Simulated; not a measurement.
# AlH₄ (doublet): from Hartree-Fock to the top rungs at distance Al1–H5 = 4.319 Å, 6-31G, part 2 of 2

Gaussian basis; 6-31G, core rule «outside noble gas», up to 5 orbitals frozen. Earlier steps stand in the parts before.

## Step 13: CASSCF and MRCISD+Q, 7 electrons in 8 orbitals

The input, in.yaml:

```yaml
crystal:
  periodic: [false, false, false]
  atoms:
    - {symbol: Al, position_ang: [-0.104110, 0.076722, -0.129078]}
    - {symbol: H, position_ang: [0.404479, 0.078377, 1.989462]}
    - {symbol: H, position_ang: [-0.361309, 0.067669, 1.960079]}
    - {symbol: H, position_ang: [0.689058, 1.459885, -0.185107]}
    - {symbol: H, position_ang: [2.054682, -3.659713, -0.309154]}
basis:
  gaussian: {orbitals: 6-31G}
magnetization: {spin_polarized: false, initial_magnetization: 1}
correlation: {method: fic_mrcisd_q, electrons: outside_noble_gas, active_space: {window: {electrons: 7, orbitals: 8}, shells: [{species: Al, l: s, shell: 3}, {species: Al, l: p, shell: 3}, {species: H, l: s, shell: 1}]}}
```

On the command line:

```sh
dft run in.yaml --threads 1 --pin off --events-out ev --progress --plain --max-ram 2393MiB
```

Log, shortened:

```text
Functional definition: HF
  name "HF"
  cite "Fock, Z. Phys. 61, 126 (1930) doi:10.1007/BF01340294"
  parent pbe
[...]
451 factors; integrals over basis functions are off by at most 8.9e-8 eV
[...]
mean field -6640.27054991 eV, -244.0254417720 hartree, gradient 9.8e-6 eV, S^2 0.750000; 1 other end points of the search recorded, 0 dependent functions left out
reference -6640.27054991 eV, -244.0254417720 hartree; 9, 8 occupied and 12, 13 virtual orbitals, 451 factors
state -6641.81159169 eV, -244.0820740131 hartree
contracted CI cycle   1: correlation 0.00000000 eV, 0.0000000000 hartree, residual 4.07e0 eV
contracted CI cycle   2: correlation -0.36729312 eV, -0.0134977732 hartree, residual 1.12e0 eV
contracted CI cycle   3: correlation -0.39238541 eV, -0.0144198979 hartree, residual 3.02e-1 eV
contracted CI cycle   4: correlation -0.39421172 eV, -0.0144870133 hartree, residual 9.27e-2 eV
contracted CI cycle   5: correlation -0.39440148 eV, -0.0144939870 hartree, residual 2.55e-2 eV
contracted CI cycle   6: correlation -0.39441688 eV, -0.0144945531 hartree, residual 8.30e-3 eV
contracted CI cycle   7: correlation -0.39441846 eV, -0.0144946109 hartree, residual 2.60e-3 eV
contracted CI cycle   8: correlation -0.39441860 eV, -0.0144946164 hartree, residual 7.83e-4 eV
state -6641.81159169 eV, -244.0820740131 hartree; corrected -6642.21063147 eV, -244.0967384543 hartree
Total energy: -6642.21063147 eV, -244.0967384543 hartree
Checks for a lower state left out: starts, orbital_swaps
```

Wall time 2.1 s (1 thread of Arm Neoverse V2, shared host); peak memory 0.25 GiB.

From the report: 3,920 determinants; active occupations 1.98, 1.97, 1.91, 1.00, 0.06, 0.04, 0.02, 0.02.

## Step 14: CASSCF and NEVPT2, 7 electrons in 8 orbitals

Changes to in.yaml since step 13:

```diff
@@ -11,2 +11,2 @@
 magnetization: {spin_polarized: false, initial_magnetization: 1}
-correlation: {method: fic_mrcisd_q, electrons: outside_noble_gas, active_space: {window: {electrons: 7, orbitals: 8}, shells: [{species: Al, l: s, shell: 3}, {species: Al, l: p, shell: 3}, {species: H, l: s, shell: 1}]}}
+correlation: {method: sc_nevpt2, electrons: outside_noble_gas, active_space: {window: {electrons: 7, orbitals: 8}, shells: [{species: Al, l: s, shell: 3}, {species: Al, l: p, shell: 3}, {species: H, l: s, shell: 1}]}}
```

Launched as before.

Log:

```text
Functional definition: HF
  name "HF"
  cite "Fock, Z. Phys. 61, 126 (1930) doi:10.1007/BF01340294"
  parent pbe
  exchange = exact_x
  correlation = 0
451 factors; integrals over basis functions are off by at most 8.9e-8 eV
mean field evaluation 1: about -6634.9775 eV, gradient 1.2e1 eV
mean field evaluation 2: about -6634.9770 eV, gradient 1.2e1 eV
mean field evaluation 4: about -6639.6436 eV, gradient 5.9e0 eV
mean field evaluation 8: about -6640.2682 eV, gradient 4.5e-1 eV
mean field -6640.27054991 eV, -244.0254417720 hartree, gradient 9.8e-6 eV, S^2 0.750000; 1 other end points of the search recorded, 0 dependent functions left out
reference -6640.27054991 eV, -244.0254417720 hartree; 9, 8 occupied and 12, 13 virtual orbitals, 451 factors
state -6641.81159169 eV, -244.0820740131 hartree
state -6641.81159169 eV, -244.0820740131 hartree; corrected -6642.06544917 eV, -244.0914031035 hartree
Total energy: -6642.06544917 eV, -244.0914031035 hartree
Checks for a lower state left out: starts, orbital_swaps
```

Wall time 1.4 s (1 thread of Arm Neoverse V2, shared host).

From the report: 3,920 determinants; active occupations 1.98, 1.97, 1.91, 1.00, 0.06, 0.04, 0.02, 0.02.

## Step 15: Full CI

Changes to in.yaml since step 14:

```diff
@@ -11,2 +11,2 @@
 magnetization: {spin_polarized: false, initial_magnetization: 1}
-correlation: {method: sc_nevpt2, electrons: outside_noble_gas, active_space: {window: {electrons: 7, orbitals: 8}, shells: [{species: Al, l: s, shell: 3}, {species: Al, l: p, shell: 3}, {species: H, l: s, shell: 1}]}}
+correlation: {method: fci, electrons: outside_noble_gas}
```

The command is unchanged.

Log, shortened:

```text
Functional definition: HF
  name "HF"
  cite "Fock, Z. Phys. 61, 126 (1930) doi:10.1007/BF01340294"
  parent pbe
[...]
451 factors; integrals over basis functions are off by at most 8.9e-8 eV
[...]
mean field -6640.27054991 eV, -244.0254417720 hartree, gradient 9.8e-6 eV, S^2 0.750000; 1 other end points of the search recorded, 0 dependent functions left out
[...]
5 core orbitals not correlated: weight in the atoms' cores, before any rotation towards them, 1.000 or more for the frozen orbitals, at most 0.000 for the correlated occupied ones
reference -6640.27054991 eV, -244.0254417720 hartree; 4, 3 occupied and 12, 13 virtual orbitals, 451 factors
state -6642.22033752 eV, -244.0970951452 hartree
Total energy: -6642.22033752 eV, -244.0970951452 hartree
```

Run time: 5.5 s. Hardware: 1 thread of Arm Neoverse V2, shared host.

From the report: 1,019,200 determinants, symmetry A.

## Step 16: How many determinants matter

Natural occupations of the FCI state about the gap (report; correlated orbitals 1 to 10): 1.972, 1.967, 1.898, 1.000, 0.057, 0.036, 0.026, 0.024, 0.008, 0.004. The count of effectively unpaired electrons, Σ n²(2 − n)², is 1.07; a single determinant of this spin has 1.

## Step 17: All levels against the top one

The yardstick is full CI for this spin, exact in this basis with these frozen cores. Rows without a time come out of other runs: HF, MP2 and CCSD of CCSD(T), CCSDT of CCSDT(Q), CASSCF and MRCISD of the multireference runs. The times of RCCSD(T), UCCSD(T) include forces.

Differences are taken before rounding.

```tsv
method	energy from the lowest RHF (kJ/mol)	from FCI (kJ/mol)	time
RHF	0.0	+188.1	
UHF	-4.9	+183.2	0.18 s
RMP2	-124.5	+63.6	
UMP2	-124.5	+63.7	
CISD	-178.2	+9.9	0.21 s
RCCSD	-186.2	+1.9	
UCCSD	-186.2	+1.9	
RCCSD(T)	-187.5	+0.7	0.45 s
UCCSD(T)	-187.5	+0.7	0.99 s
BCCD(T)	-187.5	+0.6	0.3 s
RCCSDT	-188.0	+0.2	
UCCSDT	-188.0	+0.2	
RCCSDT(Q)	-188.1	0.0	0.84 s
UCCSDT(Q)	-188.1	0.0	1.5 s
RCCSDTQ	-188.1	0.0	10 s
UCCSDTQ	-188.1	0.0	11 s
CASSCF pair	-52.5	+135.7	
NEVPT2 pair	-136.4	+51.7	0.18 s
MRCISD pair	-182.3	+5.8	
MRCISD+Q pair	-190.9	-2.8	0.3 s
CASSCF valence	-148.7	+39.4	
NEVPT2 valence	-173.2	+14.9	1.4 s
MRCISD valence	-186.7	+1.4	
MRCISD+Q valence	-187.2	+0.9	2.1 s
FCI	-188.1	0	5.5 s
```

Among the levels timed on like hardware and quicker than the yardstick, those that no quicker one beats, quickest first: NEVPT2 pair (0.18 s, +51.7 kJ/mol); CISD (0.21 s, +9.9 kJ/mol); BCCD(T) (0.3 s, +0.6 kJ/mol); RCCSDT(Q) (0.84 s, 0.0 kJ/mol). Runs this short are mostly start-up, so their order is noise.

## Step 18: What came out

The summary covers parts 1 to 2.

| quantity | value |
| --- | --- |
| FCI below the RHF energy | -1.9498 eV |
| RMP2 from FCI | +63.6 kJ/mol |
| UMP2 from FCI | +63.7 kJ/mol |
| RCCSD from FCI | +1.9 kJ/mol |
| RCCSD(T) from FCI | +0.7 kJ/mol |
| UCCSD(T) from FCI | +0.7 kJ/mol |
| RCCSDT(Q) from FCI | 0.0 kJ/mol |
| UCCSDT(Q) from FCI | 0.0 kJ/mol |
| NEVPT2 pair from FCI | +51.7 kJ/mol |
| MRCISD+Q pair from FCI | -2.8 kJ/mol |
| NEVPT2 valence from FCI | +14.9 kJ/mol |
| levels within 1 kcal/mol (43 meV) | RCCSD, UCCSD, RCCSD(T), UCCSD(T), BCCD(T), RCCSDT, UCCSDT, RCCSDT(Q), UCCSDT(Q), RCCSDTQ, UCCSDTQ, MRCISD+Q pair, MRCISD valence, MRCISD+Q valence |
| T1 diagnostic | 0.012 |
| effectively unpaired electrons | 1.07 |

In words: RCCSD(T) lands +0.7 kJ/mol from the yardstick (0.3 % of the correlation energy). MRCISD+Q pair falls below full CI: the +Q correction isn't variational, and the cores differ from full CI's. One determinant dominates. Of the multireference levels listed MRCISD+Q valence comes nearest in total energy (+0.9 kJ/mol), which doesn't show that its space is the better one. Coupled cluster took another determinant than the lowest Hartree-Fock one. These misses are within one basis, not against nature; the frozen cores of restricted and unrestricted runs differ, which can shift their rows.
